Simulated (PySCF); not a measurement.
# hydrogen boron sulfide (BHS): electronic excitations at several levels of theory

Aim: compute the electronic excitations of hydrogen boron sulfide (BHS) (`B=S`) at several levels, and see how far they spread and what each costs.

The runs use PySCF 2.14.0, with density-fitted response routines of our own; the level of theory stands in each step. All values are computed, except where a source is named. Atoms count from 0, in the outputs and in this text.

**What was measured.**

NIST CCCBDB Release 22 (SRD 101), experimental dipoles reports, for the gas: dipole moment 1.298 D.

How close the calculation comes is told below.

## 1. Starting geometry

3 atoms, charge 0, multiplicity 1; geometry from: GFN2-xTB. The atoms were then displaced at random by about 0.03 Å, so the start is not that level's minimum.

Bonds of the start (Å): B0–S1 1.52, B0–H2 1.27.

## 2. Relaxing the molecule at PBE0-D3(BJ)/def2-SVP

Job settings and geometry (Å):

```
{"job": {"xc": "PBE0", "basis": "def2-SVP", "d3": "d3bj", "grid": 1, "shake": 0.03, "kind": "geom"}, "charge": 0, "multiplicity": 1}
B     -0.080190    -0.078960     0.005660
S      1.433460    -0.009170    -0.029200
H     -1.346700    -0.014160    -0.021450
```

On the command line:

```
> OMP_NUM_THREADS=1 python probes_run.py task.json out
```

One launch serves the whole session: the jobs run in the order shown.

The program printed:

```text
step   0  E = -423.31816091  max force = 0.139846
step   1  E = -423.32937620  max force = 0.011047
step   2  E = -423.32962899  max force = 0.002789
step   3  E = -423.32965537  max force = 0.000829
step   4  E = -423.32965866  max force = 0.000540
step   5  E = -423.32965910  max force = 0.000069
optimisation converged
```

It took 2 s on 1 thread of Arm Neoverse V1, shared host; peak memory 0.23 GiB.

Along the way:

```csv
step,energy from step 0 (eV),largest force component (eV/Å)
0,0.0000,7.1912
1,-0.3052,0.5681
2,-0.3121,0.1434
3,-0.3128,0.0426
4,-0.3129,0.0278
5,-0.3129,0.0035
```

Close pairs (by a distance rule), those that changed most:

```csv
bond,before (Å),after (Å),change (Å)
B0–S1,1.516,1.605,+0.089
B0–H2,1.268,1.189,-0.079
```

The final coordinates are the input of the step that follows.

| at the end point | value |
| --- | --- |
| point group (found at 0.08 Å tolerance) | Cinfv |
| rotational constants (GHz, main isotopes) | 18.934, 18.934 |
| dipole moment (D) | 1.38 |

## 3. TDDFT and polarisability: PBE0/def2-SVP

Job settings and geometry (Å):

```
{"job": {"kind": "uv", "xc": "PBE0", "basis": "def2-SVP"}, "charge": 0, "multiplicity": 1}
B     -0.136488    -0.034728    -0.014433
S      1.468585    -0.027279    -0.020954
H     -1.325527    -0.040283    -0.009603
```

Level: TDDFT PBE0/def2-SVP, vertical, gas phase, core orbitals frozen in the response.

The program printed:

```text
coarse grid: 3336 points
cycle   1  E = -423.2698523578  dE =  6.360e-02  |g| = 2.172e-01  |ddm| = 1.864e+00
cycle   2  E = -423.2258130251  dE =  4.404e-02  |g| = 4.285e-01  |ddm| = 6.706e-01
cycle   3  E = -423.2873539210  dE = -6.154e-02  |g| = 4.569e-02  |ddm| = 4.653e-01
cycle   4  E = -423.2880473233  dE = -6.934e-04  |g| = 1.129e-02  |ddm| = 6.089e-02
cycle   5  E = -423.2880922070  dE = -4.488e-05  |g| = 2.206e-04  |ddm| = 1.328e-02
cycle   6  E = -423.2880922328  dE = -2.582e-08  |g| = 3.709e-05  |ddm| = 6.443e-04
final grid: 28328 points
cycle   7  E = -423.3283787595  dE = -4.841e-08  |g| = 5.340e-03  |ddm| = 1.838e-02
cycle   8  E = -423.3283501683  dE =  2.859e-05  |g| = 1.046e-02  |ddm| = 1.658e-02
cycle   9  E = -423.3283880845  dE = -3.792e-05  |g| = 3.691e-04  |ddm| = 1.136e-02
cycle  10  E = -423.3283881341  dE = -4.953e-08  |g| = 3.675e-05  |ddm| = 4.416e-04
cycle  11  E = -423.3283881345  dE = -4.507e-10  |g| = 8.493e-06  |ddm| = 5.084e-05
converged SCF energy = -423.3283881345

Static polarisability (au): isotropic 24.715, principal 17.217 17.217 39.713

Singlet excitations
state   eV       nm        f      main configurations
  1   5.3904    230.0   0.00000   H-1->L+1 0.50, H->L 0.50
  2   5.6525    219.3   0.00000   H->L+1 0.49, H-1->L 0.49
  3   5.6525    219.3   0.00000   H->L 0.49, H-1->L+1 0.49
  4   7.9909    155.2   0.00911   H-2->L+1 0.98
  5   7.9909    155.2   0.00911   H-2->L 0.98
  6   8.4353    147.0   0.48104   H-1->L 0.45, H->L+1 0.45
  7   9.0878    136.4   0.08174   H->L+2 0.92
  8   9.0878    136.4   0.08174   H-1->L+2 0.92
  9  11.3317    109.4   0.23850   H-3->L 0.94
 10  11.3317    109.4   0.23850   H-3->L+1 0.94

Triplet excitations (Tamm-Dancoff, eV): 4.3064 4.7372 4.7372 5.4048
```

It took 0.7 s on 1 thread of Arm Neoverse V1, shared host; peak memory 0.23 GiB.

Frontier orbitals and where they lie:

```csv
orbital,eV,atoms
HOMO−3,-13.36,"B0 47 %, H2 41 %, S1 13 %"
HOMO−2,-10.69,"S1 70 %, B0 21 %, H2 8 %"
HOMO−1,-8.48,"S1 70 %, B0 30 %"
HOMO,-8.48,"S1 70 %, B0 30 %"
LUMO,-1.00,"B0 67 %, S1 31 %"
LUMO+1,-1.00,"B0 67 %, S1 31 %"
LUMO+2,2.15,"B0 67 %, H2 21 %, S1 12 %"
```

With each of the 10 states as a Gaussian band of 0.4 eV half-width at 1/e, the curve within the window shown has maxima at 147 nm (ε 20,000), 110 nm (ε 19,000) L/(mol cm). Beyond the last state computed it falls off for lack of states. The curve at chosen wavelengths:

```json
{"nm": "107", "ε (L/mol/cm)": "11005"}
{"nm": "113", "ε (L/mol/cm)": "10190"}
{"nm": "119", "ε (L/mol/cm)": "158"}
{"nm": "125", "ε (L/mol/cm)": "63"}
{"nm": "131", "ε (L/mol/cm)": "2377"}
{"nm": "137", "ε (L/mol/cm)": "8100"}
{"nm": "143", "ε (L/mol/cm)": "15333"}
{"nm": "150", "ε (L/mol/cm)": "17559"}
{"nm": "156", "ε (L/mol/cm)": "5730"}
{"nm": "162", "ε (L/mol/cm)": "906"}
{"nm": "168", "ε (L/mol/cm)": "105"}
{"nm": "174", "ε (L/mol/cm)": "9"}
{"nm": "180", "ε (L/mol/cm)": "0"}
{"nm": "186", "ε (L/mol/cm)": "0"}
{"nm": "192", "ε (L/mol/cm)": "0"}
{"nm": "198", "ε (L/mol/cm)": "0"}
{"nm": "204", "ε (L/mol/cm)": "0"}
{"nm": "210", "ε (L/mol/cm)": "0"}
{"nm": "216", "ε (L/mol/cm)": "0"}
{"nm": "223", "ε (L/mol/cm)": "0"}
{"nm": "229", "ε (L/mol/cm)": "0"}
{"nm": "235", "ε (L/mol/cm)": "0"}
{"nm": "241", "ε (L/mol/cm)": "0"}
{"nm": "247", "ε (L/mol/cm)": "0"}
{"nm": "253", "ε (L/mol/cm)": "0"}
{"nm": "259", "ε (L/mol/cm)": "0"}
```

Further results of this job:

```
           property  computed  measured
  dipole moment (D)      1.38      1.30
polarisability (Å³)      3.66         –
 HOMO–LUMO gap (eV)      7.48         –
      −ε(HOMO) (eV)      8.48         –
```

Measured: gas; NIST CCCBDB Release 22 (SRD 101), experimental dipoles.

## 4. Excited states and response: PBE0/def2-TZVP

Job settings and geometry (Å):

```
{"job": {"kind": "uv", "xc": "PBE0", "basis": "def2-TZVP"}, "charge": 0, "multiplicity": 1}
B     -0.136488    -0.034728    -0.014433
S      1.468585    -0.027279    -0.020954
H     -1.325527    -0.040283    -0.009603
```

Level: TDDFT PBE0/def2-TZVP, vertical, gas phase, core orbitals frozen in the response.

The program printed:

```text
coarse grid: 3336 points
cycle   1  E = -423.4721888795  dE =  8.055e-02  |g| = 2.246e-01  |ddm| = 1.431e+00
cycle   2  E = -423.4441087435  dE =  2.808e-02  |g| = 3.800e-01  |ddm| = 4.829e-01
cycle   3  E = -423.4885880968  dE = -4.448e-02  |g| = 7.315e-02  |ddm| = 3.044e-01
cycle   4  E = -423.4900962651  dE = -1.508e-03  |g| = 2.125e-02  |ddm| = 6.903e-02
cycle   5  E = -423.4902423849  dE = -1.461e-04  |g| = 9.875e-04  |ddm| = 1.626e-02
cycle   6  E = -423.4902426323  dE = -2.474e-07  |g| = 5.641e-05  |ddm| = 1.170e-03
final grid: 28328 points
cycle   7  E = -423.4907050896  dE = -2.522e-06  |g| = 6.663e-03  |ddm| = 1.951e-02
cycle   8  E = -423.4906717580  dE =  3.333e-05  |g| = 1.196e-02  |ddm| = 1.252e-02
cycle   9  E = -423.4907155739  dE = -4.382e-05  |g| = 1.076e-03  |ddm| = 9.029e-03
cycle  10  E = -423.4907159698  dE = -3.959e-07  |g| = 8.704e-05  |ddm| = 8.178e-04
cycle  11  E = -423.4907159720  dE = -2.239e-09  |g| = 1.561e-05  |ddm| = 9.582e-05
cycle  12  E = -423.4907159721  dE = -7.668e-11  |g| = 1.449e-06  |ddm| = 1.636e-05
converged SCF energy = -423.4907159721

Static polarisability (au): isotropic 30.785, principal 24.191 24.191 43.973

Singlet excitations
state   eV       nm        f      main configurations
  1   5.2530    236.0   0.00000   H-1->L+1 0.45, H->L 0.45
  2   5.4752    226.4   0.00000   H->L+1 0.49, H-1->L 0.49
  3   5.4752    226.4   0.00000   H->L 0.49, H-1->L+1 0.49
  4   7.8281    158.4   0.00386   H-2->L+1 0.97
  5   7.8281    158.4   0.00386   H-2->L 0.97
  6   7.9731    155.5   0.48120   H-1->L 0.41, H->L+1 0.41
  7   8.4114    147.4   0.15586   H->L+2 0.96
  8   8.4114    147.4   0.15586   H-1->L+2 0.96
  9   9.3389    132.8   0.02728   H-1->L+3 0.96
 10   9.3389    132.8   0.02728   H->L+3 0.96

Triplet excitations (Tamm-Dancoff, eV): 4.2041 4.6032 4.6032 5.2669
```

It took 1.4 s on 1 thread of Arm Neoverse V1, shared host; peak memory 0.28 GiB.

Key values: HOMO -8.51 eV, LUMO -1.21 eV; lowest singlet 5.25 eV.

## 5. Excited states and response: PBE0/aug-cc-pVDZ

Job settings and geometry (Å):

```
{"job": {"kind": "uv", "xc": "PBE0", "basis": "aug-cc-pVDZ"}, "charge": 0, "multiplicity": 1}
B     -0.136488    -0.034728    -0.014433
S      1.468585    -0.027279    -0.020954
H     -1.325527    -0.040283    -0.009603
```

Level: TDDFT PBE0/aug-cc-pVDZ, vertical, gas phase, core orbitals frozen in the response.

The program printed:

```text
coarse grid: 3336 points
cycle   1  E = -423.4515248963  dE =  9.580e-02  |g| = 2.156e-01  |ddm| = 3.900e+00
cycle   2  E = -423.4087167321  dE =  4.281e-02  |g| = 4.245e-01  |ddm| = 1.145e+00
cycle   3  E = -423.4690693869  dE = -6.035e-02  |g| = 4.643e-02  |ddm| = 7.474e-01
cycle   4  E = -423.4698115648  dE = -7.422e-04  |g| = 1.282e-02  |ddm| = 1.171e-01
cycle   5  E = -423.4698701535  dE = -5.859e-05  |g| = 2.563e-04  |ddm| = 2.801e-02
cycle   6  E = -423.4698701873  dE = -3.378e-08  |g| = 6.190e-05  |ddm| = 1.432e-03
final grid: 28328 points
cycle   7  E = -423.4774326971  dE =  2.565e-06  |g| = 5.778e-03  |ddm| = 5.137e-02
cycle   8  E = -423.4773982021  dE =  3.450e-05  |g| = 1.146e-02  |ddm| = 3.109e-02
cycle   9  E = -423.4774438615  dE = -4.566e-05  |g| = 3.098e-04  |ddm| = 2.075e-02
cycle  10  E = -423.4774438975  dE = -3.597e-08  |g| = 3.957e-05  |ddm| = 6.196e-04
cycle  11  E = -423.4774438980  dE = -5.382e-10  |g| = 9.146e-06  |ddm| = 1.256e-04
converged SCF energy = -423.4774438980

Static polarisability (au): isotropic 33.937, principal 28.205 28.205 45.402

Singlet excitations
state   eV       nm        f      main configurations
  1   5.2816    234.7   0.00000   H->L 0.49, H-1->L+1 0.49
  2   5.5107    225.0   0.00000   H-1->L 0.48, H->L+1 0.48
  3   5.5107    225.0   0.00000   H-1->L+1 0.48, H->L 0.48
  4   7.7170    160.7   0.12959   H-1->L+2 0.95
  5   7.7170    160.7   0.12959   H->L+2 0.95
  6   7.8348    158.2   0.45764   H->L+1 0.43, H-1->L 0.43
  7   7.8389    158.2   0.00416   H-2->L+1 0.76, H-2->L 0.20
  8   7.8389    158.2   0.00418   H-2->L 0.76, H-2->L+1 0.20
  9   8.1376    152.4   0.00055   H->L+3 0.94
 10   8.1376    152.4   0.00055   H-1->L+3 0.94

Triplet excitations (Tamm-Dancoff, eV): 4.2548 4.6629 4.6629 5.2951
```

It took 1.1 s on 1 thread of Arm Neoverse V1, shared host; peak memory 0.28 GiB.

This run: HOMO -8.54 eV, LUMO -1.25 eV; lowest singlet 5.28 eV.

## 6. Excited states and response: PBE0/aug-cc-pVTZ

Job settings and geometry (Å):

```
{"job": {"kind": "uv", "xc": "PBE0", "basis": "aug-cc-pVTZ"}, "charge": 0, "multiplicity": 1}
B     -0.136488    -0.034728    -0.014433
S      1.468585    -0.027279    -0.020954
H     -1.325527    -0.040283    -0.009603
```

Level: TDDFT PBE0/aug-cc-pVTZ, vertical, gas phase, core orbitals frozen in the response.

The program printed:

```text
coarse grid: 3336 points
cycle   1  E = -423.4705305030  dE =  8.489e-02  |g| = 2.220e-01  |ddm| = 3.396e+00
cycle   2  E = -423.4392699999  dE =  3.126e-02  |g| = 3.907e-01  |ddm| = 9.438e-01
cycle   3  E = -423.4872677499  dE = -4.800e-02  |g| = 6.596e-02  |ddm| = 5.921e-01
cycle   4  E = -423.4885918302  dE = -1.324e-03  |g| = 1.933e-02  |ddm| = 1.272e-01
cycle   5  E = -423.4887175085  dE = -1.257e-04  |g| = 6.095e-04  |ddm| = 2.994e-02
cycle   6  E = -423.4887176560  dE = -1.475e-07  |g| = 4.657e-05  |ddm| = 1.859e-03
final grid: 28328 points
cycle   7  E = -423.4957639770  dE = -2.589e-06  |g| = 6.341e-03  |ddm| = 7.236e-02
cycle   8  E = -423.4957291246  dE =  3.485e-05  |g| = 1.195e-02  |ddm| = 2.591e-02
cycle   9  E = -423.4957751332  dE = -4.601e-05  |g| = 7.391e-04  |ddm| = 1.804e-02
cycle  10  E = -423.4957753245  dE = -1.914e-07  |g| = 7.969e-05  |ddm| = 1.112e-03
cycle  11  E = -423.4957753266  dE = -2.018e-09  |g| = 1.288e-05  |ddm| = 1.597e-04
cycle  12  E = -423.4957753266  dE = -5.690e-11  |g| = 1.447e-06  |ddm| = 2.249e-05
converged SCF energy = -423.4957753266

Static polarisability (au): isotropic 34.520, principal 29.054 29.054 45.452

Singlet excitations
state   eV       nm        f      main configurations
  1   5.2485    236.2   0.00000   H->L 0.49, H-1->L+1 0.49
  2   5.4626    227.0   0.00000   H->L+1 0.49, H-1->L 0.49
  3   5.4626    227.0   0.00000   H-1->L+1 0.49, H->L 0.49
  4   7.6328    162.4   0.12186   H->L+2 0.90
  5   7.6328    162.4   0.12186   H-1->L+2 0.90
  6   7.7721    159.5   0.46109   H-1->L 0.43, H->L+1 0.43
  7   7.7845    159.3   0.00378   H-2->L+1 0.76, H-2->L 0.20
  8   7.7845    159.3   0.00378   H-2->L 0.76, H-2->L+1 0.20
  9   8.0721    153.6   0.00036   H->L+3 0.88, H->L+2 0.08
 10   8.0721    153.6   0.00036   H-1->L+3 0.88, H-1->L+2 0.08

Triplet excitations (Tamm-Dancoff, eV): 4.2179 4.6099 4.6099 5.2621
```

Wall time 2.4 s (1 thread of Arm Neoverse V1, shared host); peak memory 0.34 GiB.

This run: HOMO -8.53 eV, LUMO -1.27 eV; lowest singlet 5.25 eV.

## 7. TDDFT and polarisability: PBE0/def2-TZVPD

Job settings and geometry (Å):

```
{"job": {"kind": "uv", "xc": "PBE0", "basis": "def2-TZVPD"}, "charge": 0, "multiplicity": 1}
B     -0.136488    -0.034728    -0.014433
S      1.468585    -0.027279    -0.020954
H     -1.325527    -0.040283    -0.009603
```

Level: TDDFT PBE0/def2-TZVPD, vertical, gas phase, core orbitals frozen in the response.

The program printed:

```text
coarse grid: 3336 points
cycle   1  E = -423.4725895889  dE =  8.095e-02  |g| = 2.244e-01  |ddm| = 1.362e+00
cycle   2  E = -423.4447370292  dE =  2.785e-02  |g| = 3.787e-01  |ddm| = 5.071e-01
cycle   3  E = -423.4889148544  dE = -4.418e-02  |g| = 7.341e-02  |ddm| = 3.086e-01
cycle   4  E = -423.4904300978  dE = -1.515e-03  |g| = 2.146e-02  |ddm| = 6.633e-02
cycle   5  E = -423.4905790473  dE = -1.489e-04  |g| = 1.009e-03  |ddm| = 1.747e-02
cycle   6  E = -423.4905793092  dE = -2.620e-07  |g| = 5.796e-05  |ddm| = 1.404e-03
final grid: 28328 points
cycle   7  E = -423.4910394764  dE = -2.653e-06  |g| = 6.656e-03  |ddm| = 2.467e-02
cycle   8  E = -423.4910062865  dE =  3.319e-05  |g| = 1.194e-02  |ddm| = 1.273e-02
cycle   9  E = -423.4910499221  dE = -4.364e-05  |g| = 1.080e-03  |ddm| = 9.126e-03
cycle  10  E = -423.4910503205  dE = -3.985e-07  |g| = 8.871e-05  |ddm| = 8.227e-04
cycle  11  E = -423.4910503229  dE = -2.331e-09  |g| = 1.580e-05  |ddm| = 1.015e-04
cycle  12  E = -423.4910503229  dE = -7.856e-11  |g| = 1.465e-06  |ddm| = 1.734e-05
converged SCF energy = -423.4910503229

Static polarisability (au): isotropic 34.555, principal 29.078 29.078 45.508

Singlet excitations
state   eV       nm        f      main configurations
  1   5.2227    237.4   0.00000   H->L+1 0.47, H-1->L 0.47
  2   5.4377    228.0   0.00000   H-1->L+1 0.44, H->L 0.44
  3   5.4377    228.0   0.00000   H-1->L 0.44, H->L+1 0.44
  4   7.6725    161.6   0.12305   H->L+2 0.95
  5   7.6725    161.6   0.12305   H-1->L+2 0.95
  6   7.7767    159.4   0.00507   H-2->L+1 0.65, H-2->L 0.31
  7   7.7767    159.4   0.00507   H-2->L 0.65, H-2->L+1 0.31
  8   7.8081    158.8   0.49798   H->L 0.42, H-1->L+1 0.42
  9   8.2616    150.1   0.00115   H->L+3 0.94
 10   8.2616    150.1   0.00115   H-1->L+3 0.94

Triplet excitations (Tamm-Dancoff, eV): 4.1906 4.5834 4.5834 5.2364
```

Wall time 1.8 s (1 thread of Arm Neoverse V1, shared host); peak memory 0.34 GiB.

This run: HOMO -8.52 eV, LUMO -1.27 eV; lowest singlet 5.22 eV.

## 8. Excited states and response: PBE0/6-31+G*

Job settings and geometry (Å):

```
{"job": {"kind": "uv", "xc": "PBE0", "basis": "6-31+G*"}, "charge": 0, "multiplicity": 1}
B     -0.136488    -0.034728    -0.014433
S      1.468585    -0.027279    -0.020954
H     -1.325527    -0.040283    -0.009603
```

Level: TDDFT PBE0/6-31+G*, vertical, gas phase, core orbitals frozen in the response.

The program printed:

```text
coarse grid: 3336 points
cycle   1  E = -423.4569895295  dE =  9.173e-02  |g| = 2.171e-01  |ddm| = 1.684e+00
cycle   2  E = -423.4096223558  dE =  4.737e-02  |g| = 4.388e-01  |ddm| = 7.318e-01
cycle   3  E = -423.4754058409  dE = -6.578e-02  |g| = 4.530e-02  |ddm| = 4.902e-01
cycle   4  E = -423.4760838472  dE = -6.780e-04  |g| = 1.161e-02  |ddm| = 7.523e-02
cycle   5  E = -423.4761307523  dE = -4.691e-05  |g| = 2.358e-04  |ddm| = 1.429e-02
cycle   6  E = -423.4761307798  dE = -2.746e-08  |g| = 6.644e-05  |ddm| = 6.317e-04
final grid: 28328 points
cycle   7  E = -423.4520754128  dE =  3.285e-06  |g| = 5.855e-03  |ddm| = 2.179e-02
cycle   8  E = -423.4520387351  dE =  3.668e-05  |g| = 1.172e-02  |ddm| = 1.937e-02
cycle   9  E = -423.4520872483  dE = -4.851e-05  |g| = 2.861e-04  |ddm| = 1.354e-02
cycle  10  E = -423.4520872764  dE = -2.804e-08  |g| = 3.545e-05  |ddm| = 4.702e-04
cycle  11  E = -423.4520872768  dE = -4.201e-10  |g| = 1.005e-05  |ddm| = 5.541e-05
converged SCF energy = -423.4520872768

Static polarisability (au): isotropic 27.869, principal 19.243 19.243 45.122

Singlet excitations
state   eV       nm        f      main configurations
  1   5.3198    233.1   0.00000   H->L 0.48, H-1->L+1 0.48
  2   5.5540    223.2   0.00000   H->L+1 0.50, H-1->L 0.50
  3   5.5540    223.2   0.00000   H-1->L+1 0.50, H->L 0.50
  4   7.7294    160.4   0.13557   H-1->L+2 0.96
  5   7.7294    160.4   0.13557   H->L+2 0.96
  6   7.9026    156.9   0.02319   H-2->L 0.95
  7   7.9026    156.9   0.02319   H-2->L+1 0.95
  8   7.9127    156.7   0.48312   H-1->L 0.42, H->L+1 0.42
  9   8.3337    148.8   0.00076   H->L+3 0.97
 10   8.3337    148.8   0.00076   H-1->L+3 0.97

Triplet excitations (Tamm-Dancoff, eV): 4.2706 4.6958 4.6958 5.3335
```

Wall time 0.84 s (1 thread of Arm Neoverse V1, shared host); peak memory 0.34 GiB.

This run: HOMO -8.56 eV, LUMO -1.23 eV; lowest singlet 5.32 eV.

## 9. Comparing the runs: electronic excitations

Excitations and ground-state properties, with basis size and wall time:

```
             run  lowest singlet (eV)  brightest (eV)      f  gap (eV)  α (Å³)  μ (D)  functions    time
   PBE0/def2-SVP                 5.39            8.44  0.481      7.48    3.66   1.38         37   0.7 s
  PBE0/def2-TZVP                 5.25            7.97  0.481      7.30    4.56   1.44         74   1.4 s
PBE0/aug-cc-pVDZ                 5.28            7.83  0.458      7.29    5.03   1.52         59   1.1 s
PBE0/aug-cc-pVTZ                 5.25            7.77  0.461      7.26    5.12   1.49        119   2.4 s
 PBE0/def2-TZVPD                 5.22            7.81  0.498      7.25    5.12   1.46         92   1.8 s
    PBE0/6-31+G*                 5.32            7.91  0.483      7.33    4.13   1.58         42  0.84 s
```

Measured dipole: 1.30 D (gas; NIST CCCBDB Release 22 (SRD 101), experimental dipoles).

## 10. What came out

| quantity | value |
| --- | --- |
| point group | Cinfv |
| rotational constants (main isotopes) | 18.93, 18.93 GHz |
| lowest singlet (PBE0/def2-SVP) | 5.39 eV (230 nm), f = 0.000 |
| brightest single state of those computed | state 6, 8.44 eV, f = 0.481 |
| lowest triplet | 4.31 eV |
| range of the lowest singlet | 5.22 to 5.39 eV |

What this shows: Single values in the summary come from the first run of each kind that ended normally (PBE0/def2-SVP), which need not be the best level. The start was shaken at random, so part of the energy gained undoes that. The optimisation took 5 steps and gained 0.313 eV; among the close pairs (by a distance rule), B0–S1 changed most, from 1.516 to 1.605 Å. No frequency check was run at this level, so the end point may be a saddle. The first singlet state (HOMO−1→LUMO+1 0.50, HOMO→LUMO 0.50) lies at 5.39 eV and is dark; of the 10 states computed, the strongest absorption comes from state 6 at 8.44 eV (the last state computed is bright too, and its partners may lie past the list). The lowest triplet lies 1.08 eV below the lowest singlet (triplets in Tamm-Dancoff, singlets in full TDDFT). The basis of PBE0/def2-SVP has no diffuse functions, so Rydberg states are missing and the high states are unreliable. The dipole moment, 1.38 D, compares with 1.30 D measured. The lowest singlet runs from 5.22 eV (PBE0/def2-TZVPD) to 5.39 eV (PBE0/def2-SVP), while the orbital gap spans 7.25 to 7.48 eV. The lowest state need not be the same one in every run. For the measured dipole, PBE0/def2-SVP misses least (0.08 D, 0.7 s) and PBE0/6-31+G* most (0.29 D, 0.84 s). One molecule ranks no method: errors cancel, and vibration and temperature are missing from all runs.
